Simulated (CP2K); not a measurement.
**AlCl (aluminium monochloride) at B3LYP/aug-cc-pVTZ**

Aim: the energy change on altering one bond length of AlCl (aluminium monochloride) at B3LYP/aug-cc-pVTZ, from 2 runs. 

The results are computed with CP2K 2026.2.

**What is known from experiment.**

For the free AlCl molecule, ultraviolet absorption in laser-ablated gas cooled by helium puts the A¹Π(v′=0) ← X¹Σ⁺(v=0) Q branch of Al³⁵Cl, a peak of overlapping lines, at 38237.4877 ± 0.0005 cm⁻¹ [1]. Laser-induced fluorescence in a cryogenic buffer-gas beam used the same Q transitions, at a nominal wavelength of 261.5 nm [2]. A Dunham fit to the absorption data, which cover only the 0–0 and 1–1 bands, gives a minimum-to-minimum energy Tₑ of 38253.22 ± 0.02 cm⁻¹ [1]. The Q-branch peak lies about 16 cm⁻¹ below this, chiefly because the zero-point energy is smaller in the A state.

For the A state, the fit gives harmonic frequencies ωₑ of 452.54 ± 0.05 cm⁻¹ (Al³⁵Cl) and 447.19 ± 0.05 cm⁻¹ (Al³⁷Cl) [1]; anharmonicity puts the fundamentals about 11 cm⁻¹ lower. The rotational constants Bₑ are 0.24535 ± 0.00002 and 0.23958 ± 0.00002 cm⁻¹, respectively [1]. The equilibrium bond length is reported as 2.1220 Å [1], but Bₑ implies a bond about 0.002 Å longer, so the third decimal is doubtful.

For the a³Π₁ state, two experimental Tₑ values quoted from earlier work are 24593.84 and 24855.46 cm⁻¹ [1]. Their difference is close to the zero-point energy of the triplet state, so the higher value may refer to its v=0 level, counted from the ground-state minimum, rather than to its own minimum. The same two experiments give a³Π₁–a³Π₀ splittings of 65.84 and 62.36 cm⁻¹, and a³Π₂–a³Π₁ splittings of 64.16 and 64.29 cm⁻¹ [1]; the spread is thus much larger for the lower interval.

Sources

[1] "Spectroscopy on the $A^1\Pi \leftarrow X^1\Sigma^+$ Transition of Buffer-Gas Cooled AlCl" (2021, arXiv:2105.01211)
[2] "Low Duty Cycle Pulsed UV Technique for Spectroscopy of Aluminum Monochloride" (2024, arXiv:2406.03483)

This is context; the session makes no direct comparison.

**1. Starting point**

AlCl: 2 atoms, total charge 0, spin state singlet. As SMILES, `[Al][Cl]`. The bond length is the measured one.

Bond lengths: Al1–Cl2 2.130 Å.

**2. A single-point energy at B3LYP/aug-cc-pVTZ**

gas.inp

```
&GLOBAL
   PROJECT_NAME gas
   RUN_TYPE ENERGY
   PRINT_LEVEL MEDIUM
&END
&FORCE_EVAL
   METHOD QUICKSTEP
   &DFT
      BASIS_SET_FILE_NAME ./aug_cc_pvtz.basis
      POTENTIAL_FILE_NAME POTENTIAL
      &QS
         METHOD GAPW
         EPS_DEFAULT 1.0E-10
      &END
      &MGRID
         CUTOFF 280
         REL_CUTOFF 50
         NGRIDS 4
      &END
      &POISSON
         PERIODIC NONE
         POISSON_SOLVER MULTIPOLE
      &END
      &SCF
         SCF_GUESS ATOMIC
         EPS_SCF 1.0E-07
         MAX_SCF 100
         ADDED_MOS 10
         &DIAGONALIZATION
            ALGORITHM STANDARD
         &END
         &MIXING
            METHOD DIRECT_P_MIXING
            ALPHA 0.4
         &END
      &END
      &XC
         &XC_FUNCTIONAL
            &HYB_GGA_XC_B3LYP
            &END
         &END
         &HF
            FRACTION 0.2
            &SCREENING
               EPS_SCHWARZ 1.0E-10
            &END
            &MEMORY
               MAX_MEMORY 1050
            &END
         &END
      &END
      &PRINT
         &MOMENTS
            PERIODIC F
            REFERENCE COM
            MAX_MOMENT 1
         &END
         &MO ON
            ENERGIES T
            OCCUPATION_NUMBERS T
            NDIGITS 6
            &EACH
               QS_SCF 0
            &END
            ADD_LAST NUMERIC
         &END
         &LOWDIN ON
         &END
         &HIRSHFELD OFF
         &END
      &END
   &END
   &SUBSYS
      &CELL
         ABC 8.6 8.6 10.7
         PERIODIC NONE
      &END
      &COORD
         SCALED T
         Al   0.50000000   0.50000000   0.40046201
         Cl   0.50000000   0.50000000   0.59953799
      &END
      &KIND Al
         BASIS_SET aug-cc-pVTZ
         POTENTIAL ALL
         LEBEDEV_GRID 194
         RADIAL_GRID 100
      &END
      &KIND Cl
         BASIS_SET aug-cc-pVTZ
         POTENTIAL ALL
         LEBEDEV_GRID 194
         RADIAL_GRID 100
      &END
   &END
&END
```

On the command line:

```console
$ OMP_NUM_THREADS=1 cp2k.psmp -i gas.inp > gas.out 2>&1
```

Output, shortened:

```text
CP2K| version string:                                       CP2K version 2026.2
[...]
 GLOBAL| Method name                                                        CP2K
[...]
 GLOBAL| Run type                                                         ENERGY
[...]
 DFT| Spin restricted Kohn-Sham (RKS) calculation                            RKS
 DFT| Multiplicity                                                             1
[...]
 DFT| Charge                                                                   0
[...]
 FUNCTIONAL| HYB_GGA_XC_B3LYP:
[...]
 QS| Method:                                                                GAPW
[...]
 QS| Density cutoff [a.u.]:                                                140.0
[...]
 QS| Relative density cutoff [a.u.]:                                        25.0
[...]
                             - Atoms:                                          2
[...]
                             - Spherical basis functions:                    100
[...]
 Number of electrons:                                                         30
[...]
     1 P_Mix/Diag. 0.40E+00   33.9     0.78397015      -702.7701138592 -7.03E+02
[...]
    14 DIIS/Diag.  0.69E-07    1.5     0.00000006      -702.7501272804  4.55E-13
  *** SCF run converged in    14 steps ***
[...]
  Overlap energy of the core charge distribution:               0.00000000207827
  Self energy of the core charge distribution:               -304.78469264067684
  Core Hamiltonian energy:                                   -398.61074031662815
  Hartree energy:                                              47.91343761827093
  Exchange-correlation energy:                                 -6.51431911417640
  Hartree-Fock Exchange energy:                                -9.13027262555987
[...]
                     Mulliken Population Analysis
 #  Atom  Element  Kind  Atomic population                           Net charge
       1     Al       1         12.739250                              0.260750
       2     Cl       2         17.260750                             -0.260750
 # Total charge                             30.000000                 -0.000000
[...]
  Dipole moment [Debye]
    X=  0.5666926E-09 Y=  0.5666802E-09 Z= -0.1585093E+01  Total=      1.5850926
 ENERGY| Total FORCE_EVAL ( QS ) energy [hartree]           -702.750127280396100
[...]
```

Run time: 54 s. Hardware: 1 thread of Arm Neoverse V1, shared host; peak memory 0.62 GiB.

**3. The distorted shape, same level**

calc.inp

```
&GLOBAL
 PROJECT_NAME calc
 RUN_TYPE ENERGY
 PRINT_LEVEL MEDIUM
&END
&FORCE_EVAL
 METHOD QS
 &DFT
  BASIS_SET_FILE_NAME ./aug_cc_pvtz.basis
  POTENTIAL_FILE_NAME POTENTIAL
  &QS
   METHOD GAPW
   EPS_DEFAULT 1.0E-10
  &END
  ! plane-wave cutoff in Ry
  &MGRID
   CUTOFF 280
   REL_CUTOFF 50
   NGRIDS 4
  &END
  ! no periodic images
  &POISSON
   PERIODIC NONE
   POISSON_SOLVER MULTIPOLE
  &END
  &SCF
   SCF_GUESS ATOMIC
   EPS_SCF 1.0E-07
   MAX_SCF 100
   ADDED_MOS 10
   &DIAGONALIZATION
    ALGORITHM STANDARD
   &END
   &MIXING
    METHOD DIRECT_P_MIXING
    ALPHA 0.4
   &END
  &END
  &XC
   &XC_FUNCTIONAL
    &HYB_GGA_XC_B3LYP
    &END
   &END
   &HF
    FRACTION 0.2
    &SCREENING
     EPS_SCHWARZ 1.0E-10
    &END
    &MEMORY
     MAX_MEMORY 1050
    &END
   &END
  &END
  ! extra output
  &PRINT
   &MOMENTS
    PERIODIC F
    REFERENCE COM
    MAX_MOMENT 1
   &END
   &MO ON
    ENERGIES T
    OCCUPATION_NUMBERS T
    NDIGITS 6
    &EACH
     QS_SCF 0
    &END
    ADD_LAST NUMERIC
   &END
   &LOWDIN ON
   &END
   &HIRSHFELD OFF
   &END
   &MO_MOLDEN ON
    NDIGITS 8
   &END
  &END
 &END
 &SUBSYS
  ! box in angstrom
  &CELL
   ABC 8.6 8.6 11.8
   PERIODIC NONE
  &END
  &COORD
   Al     0.000000     0.000000    -1.065087
   Cl     0.000000     0.000000     2.130113
  &END
  &TOPOLOGY
   &CENTER_COORDINATES
   &END
  &END
  &KIND Al
   BASIS_SET aug-cc-pVTZ
   POTENTIAL ALL
   LEBEDEV_GRID 194
   RADIAL_GRID 100
  &END
  &KIND Cl
   BASIS_SET aug-cc-pVTZ
   POTENTIAL ALL
   LEBEDEV_GRID 194
   RADIAL_GRID 100
  &END
 &END
&END
```

On the command line:

```console
$ OMP_NUM_THREADS=1 cp2k.psmp -i calc.inp > calc.out 2>&1
```

Output, shortened:

```text
CP2K| version string:                                       CP2K version 2026.2
[...]
 GLOBAL| Method name                                                        CP2K
[...]
 GLOBAL| Run type                                                         ENERGY
[...]
 DFT| Spin restricted Kohn-Sham (RKS) calculation                            RKS
 DFT| Multiplicity                                                             1
[...]
 DFT| Charge                                                                   0
[...]
 FUNCTIONAL| HYB_GGA_XC_B3LYP:
[...]
 QS| Method:                                                                GAPW
[...]
 QS| Density cutoff [a.u.]:                                                140.0
[...]
 QS| Relative density cutoff [a.u.]:                                        25.0
[...]
                             - Atoms:                                          2
[...]
                             - Spherical basis functions:                    100
[...]
 Number of electrons:                                                         30
[...]
     1 P_Mix/Diag. 0.40E+00   31.7     0.33059872      -702.5213938462 -7.03E+02
[...]
    16 DIIS/Diag.  0.22E-07    1.6     0.00000005      -702.6820420957  4.55E-13
  *** SCF run converged in    16 steps ***
[...]
  Overlap energy of the core charge distribution:               0.00000000000000
  Self energy of the core charge distribution:               -304.78469264067684
  Core Hamiltonian energy:                                   -398.80398267833436
  Hartree energy:                                              48.14297680191237
  Exchange-correlation energy:                                 -6.45334155753182
  Hartree-Fock Exchange energy:                                -9.10817301227811
[...]
                     Mulliken Population Analysis
 #  Atom  Element  Kind  Atomic population                           Net charge
       1     Al       1         12.322378                              0.677622
       2     Cl       2         17.677622                             -0.677622
 # Total charge                             30.000000                 -0.000000
[...]
  Dipole moment [Debye]
    X=  0.3509161E-09 Y=  0.3509218E-09 Z= -0.8581772E+01  Total=      8.5817718
 ENERGY| Total FORCE_EVAL ( QS ) energy [hartree]           -702.682042095732754
[...]
```

It took 56 s on 1 thread of Arm Neoverse V1, shared host; peak memory 0.65 GiB.

**4. Summary of results**

At B3LYP/aug-cc-pVTZ:

```
                                                           quantity          value
                                          first shape: total energy  -702.75013 Eh
                                         first shape: dipole moment         1.59 D
                                           first shape: HOMO energy       -6.74 eV
                                           first shape: LUMO energy       -1.75 eV
                                         first shape: HOMO–LUMO gap        4.99 eV
                                      distorted shape: total energy  -702.68204 Eh
                                     distorted shape: dipole moment         8.58 D
                                       distorted shape: HOMO energy       -6.37 eV
                                       distorted shape: LUMO energy       -3.23 eV
                                     distorted shape: HOMO–LUMO gap        3.15 eV
energy change with the Al1–Cl2 bond stretched from 2.130 to 3.195 Å       1.853 eV
```

**Reading.** With the Al1–Cl2 bond stretched from 2.130 to 3.195 Å the energy rises by 1.85 eV (43 kcal/mol). The first shape isn't relaxed at this level, so the change isn't measured from a minimum.
